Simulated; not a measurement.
# C3H2ClF: one molecule under many settings, part 2 of 2

Gaussian basis; the settings change from run to run.

## Step 7: rPW86-PBE/cc-pVTZ-DK

Input file in.yaml:

```yaml
crystal:
  periodic: [false, false, false]
  atoms:
    - {symbol: C, position_ang: [-0.366045, -1.052287, 0.812779]}
    - {symbol: C, position_ang: [-0.004771, -0.103711, 0.003431]}
    - {symbol: C, position_ang: [0.353270, 0.856817, -0.791526]}
    - {symbol: F, position_ang: [0.731012, 0.656729, -2.051476]}
    - {symbol: Cl, position_ang: [0.394687, 2.508311, -0.348686]}
    - {symbol: H, position_ang: [0.355923, -1.563896, 1.443738]}
    - {symbol: H, position_ang: [-1.402774, -1.369964, 0.886040]}
basis:
  gaussian: {orbitals: cc-pVTZ-DK}
hamiltonian: {xc: {name: rPW86-PBE}}
output: {forces: true}
```

Launch:

```console
> dft run in.yaml --threads 2 --pin off --events-out ev --progress --plain --max-ram 4352MiB
```

What it wrote, shortened:

```text
Functional definition: rPW86-PBE
  name "rPW86-PBE"
  cite "Murray, Lee & Langreth, J. Chem. Theory Comput. 5, 2754 (2009) doi:10.1021/ct900365q"
  cite "Perdew, Burke & Ernzerhof, Phys. Rev. Lett. 77, 3865 (1996) doi:10.1103/PhysRevLett.77.3865"
  parent pbe
[...]
1039 factors; their error is unknown
[...]
mean field -18448.02884146 eV, -677.9525554008 hartree, gradient 1.7e-5 eV, S^2 0.000000; 0 other end points of the search recorded, 0 dependent functions left out
[...]
reference -18448.02893234 eV, -677.9525587404 hartree; 23, 23 occupied and 159, 159 virtual orbitals, 1039 factors
Total energy: -18448.02893234 eV, -677.9525587404 hartree
Relativity: scalar
Atom 0 at    -0.366045    -1.052287     0.812779 Å, force    -0.096646    -0.261999     0.213763 eV/Å
Atom 1 at    -0.004771    -0.103711     0.003431 Å, force    -0.012776    -0.016861     0.034166 eV/Å
Atom 2 at     0.353270     0.856817    -0.791526 Å, force    -0.188544    -0.211242     0.521321 eV/Å
Atom 3 at     0.731012     0.656729    -2.051476 Å, force     0.339535    -0.187040    -1.135827 eV/Å
Atom 4 at     0.394687     2.508311    -0.348686 Å, force     0.018329     0.836380     0.233035 eV/Å
Atom 5 at     0.355923    -1.563896     1.443738 Å, force     0.033343    -0.086476     0.087068 eV/Å
Atom 6 at    -1.402774    -1.369964     0.886040 Å, force    -0.093242    -0.072762     0.046475 eV/Å
Dipole moment:    -0.103746    -0.222569     0.249703 e Å
```

It took 6.5 s on 2 threads of Arm Neoverse V1, shared host.

Largest force 1.200 eV/Å, dipole 1.68 D.

## Step 8: wPBEh/def2-SVPD

This run has atoms shaken by 0.08 Å, density fitting with def2-universal-jkfit.

Input file in.yaml:

```yaml
crystal:
  periodic: [false, false, false]
  atoms:
    - {symbol: C, position_ang: [-0.369881, -1.096822, 0.734067]}
    - {symbol: C, position_ang: [-0.129819, -0.188520, -0.131865]}
    - {symbol: C, position_ang: [0.310850, 0.857429, -0.747296]}
    - {symbol: F, position_ang: [0.717789, 0.572785, -2.111946]}
    - {symbol: Cl, position_ang: [0.380555, 2.400965, -0.239136]}
    - {symbol: H, position_ang: [0.326724, -1.570578, 1.625594]}
    - {symbol: H, position_ang: [-1.351327, -1.370933, 0.935212]}
basis:
  gaussian: {orbitals: def2-SVPD, fitting: {mean_field: def2-universal-jkfit}}
hamiltonian: {xc: {name: wPBEh}}
output: {forces: true}
```

Launched as before.

What it wrote, shortened:

```text
Functional definition: wPBEh
  name "wPBEh"
  cite "Heyd, Scuseria & Ernzerhof, J. Chem. Phys. 118, 8207 (2003) doi:10.1063/1.1564060"
  cite "Krukau, Vydrov, Izmaylov & Scuseria, J. Chem. Phys. 125, 224106 (2006) doi:10.1063/1.2404663"
  cite "Heyd & Scuseria, J. Chem. Phys. 120, 7274 (2004) doi:10.1063/1.1668634"
  cite "Ernzerhof & Perdew, J. Chem. Phys. 109, 3313 (1998) doi:10.1063/1.476928"
  cite "Perdew, Burke & Ernzerhof, Phys. Rev. Lett. 77, 3865 (1996) doi:10.1103/PhysRevLett.77.3865"
  parent pbe
[...]
466 factors; integrals over basis functions are off by at most 3.0e-1 eV
466 factors; integrals over basis functions are off by at most 1.9e-7 eV
[...]
mean field -18362.58126855 eV, -674.8124150147 hartree, gradient 3.8e-5 eV, S^2 0.000000; 0 other end points of the search recorded, 0 dependent functions left out
[...]
reference -18362.58131573 eV, -674.8124167483 hartree; 23, 23 occupied and 103, 103 virtual orbitals, 466 factors
Total energy: -18362.58131573 eV, -674.8124167483 hartree
Atom 0 at    -0.369881    -1.096822     0.734067 Å, force     2.064665    -1.797643     3.627205 eV/Å
Atom 1 at    -0.129819    -0.188520    -0.131865 Å, force     0.945567     0.655815     0.538817 eV/Å
Atom 2 at     0.310850     0.857429    -0.747296 Å, force     0.587914    -2.598474    -4.038300 eV/Å
Atom 3 at     0.717789     0.572785    -2.111946 Å, force    -0.456164     1.340858     2.225145 eV/Å
Atom 4 at     0.380555     2.400965    -0.239136 Å, force     0.204436     1.985718     0.266032 eV/Å
Atom 5 at     0.326724    -1.570578     1.625594 Å, force    -1.035196     1.283705    -2.710729 eV/Å
Atom 6 at    -1.351327    -1.370933     0.935212 Å, force    -2.311221    -0.869979     0.091829 eV/Å
Dipole moment:    -0.151235    -0.106184     0.487731 e Å
```

It took 2.5 s on 2 threads of Arm Neoverse V1, shared host.

Largest force 4.838 eV/Å, dipole 2.51 D.

## Step 9: r2SCAN/def2-TZVP

Options: multiplicity 3, atoms shaken by 0.15 Å, D4 dispersion.

Input file in.yaml:

```yaml
crystal:
  periodic: [false, false, false]
  atoms:
    - {symbol: C, position_ang: [-0.209032, -1.154003, 0.683338]}
    - {symbol: C, position_ang: [-0.170093, -0.241359, -0.030846]}
    - {symbol: C, position_ang: [0.264242, 0.876891, -0.777681]}
    - {symbol: F, position_ang: [0.725193, 0.787359, -2.074270]}
    - {symbol: Cl, position_ang: [0.559555, 2.360346, -0.320560]}
    - {symbol: H, position_ang: [0.113129, -1.254338, 1.519154]}
    - {symbol: H, position_ang: [-1.867118, -1.453800, 1.022157]}
basis:
  gaussian: {orbitals: def2-TZVP}
magnetization: {spin_polarized: true, initial_magnetization: 2}
hamiltonian: {xc: {name: r2SCAN}, dispersion: d4}
```

Launched as before.

What it wrote:

```text
Functional definition: r2SCAN
  name "r2SCAN"
  cite "Furness, Kaplan, Ning, Perdew & Sun, J. Phys. Chem. Lett. 11, 8208 (2020) doi:10.1021/acs.jpclett.0c02405"
  cite "Furness, Kaplan, Ning, Perdew & Sun, J. Phys. Chem. Lett. 11, 9248 (2020) doi:10.1021/acs.jpclett.0c03077"
  parent r2scan
  parameter k0 = 0.174
  parameter k1 = 0.065
  parameter a1 = 4.9479
  exchange = r2scan_x(k0 = k0, k1 = k1, a1 = a1)
  correlation = r2scan_c
1040 factors; their error is unknown
mean field evaluation 1: about -18352.8829 eV, gradient 6.0e1 eV
mean field evaluation 2: about -18239.2087 eV, gradient 1.4e2 eV
mean field evaluation 4: about -18365.1039 eV, gradient 3.7e1 eV
mean field evaluation 8: about -18373.2532 eV, gradient 7.7e-1 eV
mean field evaluation 16: about -18373.2433 eV, gradient 5.8e-3 eV
mean field -18373.24325948 eV, -675.2042359545 hartree, gradient 8.9e-5 eV, S^2 2.015172; 1 other end points of the search recorded, 0 dependent functions left out
reference -18373.24327104 eV, -675.2042363790 hartree; 24, 22 occupied and 149, 151 virtual orbitals, 1040 factors
Total energy: -18373.27949240 eV, -675.2055674897 hartree
```

Run time: 12 s. Hardware: 2 threads of Arm Neoverse V1, shared host.

⟨S²⟩ 2.015.

## Step 10: B97M-V/cc-pVTZ-DK

Input file in.yaml:

```yaml
crystal:
  periodic: [false, false, false]
  atoms:
    - {symbol: C, position_ang: [-0.366045, -1.052287, 0.812779]}
    - {symbol: C, position_ang: [-0.004771, -0.103711, 0.003431]}
    - {symbol: C, position_ang: [0.353270, 0.856817, -0.791526]}
    - {symbol: F, position_ang: [0.731012, 0.656729, -2.051476]}
    - {symbol: Cl, position_ang: [0.394687, 2.508311, -0.348686]}
    - {symbol: H, position_ang: [0.355923, -1.563896, 1.443738]}
    - {symbol: H, position_ang: [-1.402774, -1.369964, 0.886040]}
basis:
  gaussian: {orbitals: cc-pVTZ-DK}
hamiltonian: {xc: {name: B97M-V}}
output: {forces: true}
```

Launched as before.

What it wrote, shortened:

```text
Functional definition: B97M-V
  name "B97M-V"
  cite "Mardirossian & Head-Gordon, J. Chem. Phys. 142, 074111 (2015) doi:10.1063/1.4907719"
  cite "Becke, J. Chem. Phys. 107, 8554 (1997) doi:10.1063/1.475007"
  cite "Vydrov & Van Voorhis, J. Chem. Phys. 133, 244103 (2010) doi:10.1063/1.3521275"
  # Of w^i u^j: cxij and so on, Table III.
[...]
  gx(w, u) = cx00 + cx01*u + cx02*u^2 + (cx10 + cx11*u)*w
  gss(w, u) = css00 + css02*u^2 + css10*w + (css32*w^3 + css42*w^4)*u^2
  gos(w, u) = cos00 + cos01*u + cos03*u^3 + cos10*w + cos32*w^3*u^2
[...]
      + integral(e_c_pw_mod_opposite_spin*gos(b97_w_opposite, b97_u_opposite)) + vv10(b, c)
1039 factors; their error is unknown
[...]
mean field -18421.20762700 eV, -676.9668939492 hartree, gradient 1.7e-5 eV, S^2 0.000000; 0 other end points of the search recorded, 0 dependent functions left out
[...]
reference -18421.20767289 eV, -676.9668956358 hartree; 23, 23 occupied and 159, 159 virtual orbitals, 1039 factors
Total energy: -18421.20767289 eV, -676.9668956358 hartree
Relativity: scalar
Atom 0 at    -0.366045    -1.052287     0.812779 Å, force     0.006745     0.018237    -0.014801 eV/Å
Atom 1 at    -0.004771    -0.103711     0.003431 Å, force     0.004149    -0.003361    -0.014457 eV/Å
Atom 2 at     0.353270     0.856817    -0.791526 Å, force    -0.086690    -0.319634     0.162736 eV/Å
Atom 3 at     0.731012     0.656729    -2.051476 Å, force     0.009082     0.031385    -0.018606 eV/Å
Atom 4 at     0.394687     2.508311    -0.348686 Å, force     0.015843     0.140246    -0.000774 eV/Å
Atom 5 at     0.355923    -1.563896     1.443738 Å, force    -0.178950     0.089236    -0.121620 eV/Å
Atom 6 at    -1.402774    -1.369964     0.886040 Å, force     0.229820     0.043892     0.007521 eV/Å
Dipole moment:    -0.108529    -0.234086     0.260778 e Å
```

Run time: 12 s. Hardware: 2 threads of Arm Neoverse V1, shared host.

Largest force 0.369 eV/Å, dipole 1.76 D.

## Step 11: All runs side by side

```csv
level,charge,multiplicity,geometry,functions,energy (eV),time
revPBE0/STO-3G,1,2,shaken,31,-18148.953,1.1 s
BHLYP/cc-pVTZ,0,1,shaken,182,-18380.050,3.7 s
BLYP/aug-pcseg-2,0,1,relaxed,280,-18383.008,6 s
RPBE/x2c-TZVPPall,0,1,shaken,194,-18424.785,1.6 s
RPBE/def2-mTZVPP,0,1,relaxed,118,-18382.797,1.8 s
rPW86-PBE/cc-pVTZ-DK,0,1,relaxed,182,-18448.029,6.5 s
wPBEh/def2-SVPD,0,1,shaken,126,-18362.581,2.5 s
r2SCAN/def2-TZVP,0,3,shaken,173,-18373.279,12 s
B97M-V/cc-pVTZ-DK,0,1,relaxed,182,-18421.208,12 s
```

## Step 12: Outcome

The summary covers parts 1 to 2.

| quantity | value |
| --- | --- |
| runs | 9 |
| quickest | revPBE0/STO-3G, 1.1 s |
| slowest | r2SCAN/def2-TZVP, 12 s |
| spread of total energies, same state and geometry | 65.2 eV |
| dipole, same state and geometry | 1.68 to 1.76 D |

What this shows: Run time spans a factor of 11, from revPBE0/STO-3G to r2SCAN/def2-TZVP. The jobs differ in tasks and options as well as level. Total energies at one charge and spin differ by 65 eV between levels, so only differences within one level mean anything. Some of these runs are scalar-relativistic and others not, which shifts the totals of all-electron atoms past neon by eV; core potentials, where a basis has them, take the core out of the total altogether. At the PBE0-D4/def2-TZVP geometry and in the same state, runs without warnings or point charges leave forces up to 1.20 eV/Å (RPBE/def2-mTZVPP), against 5.3 eV/Å where the atoms were moved. At that geometry and state the dipole changes by 5 % between the lowest and highest value.
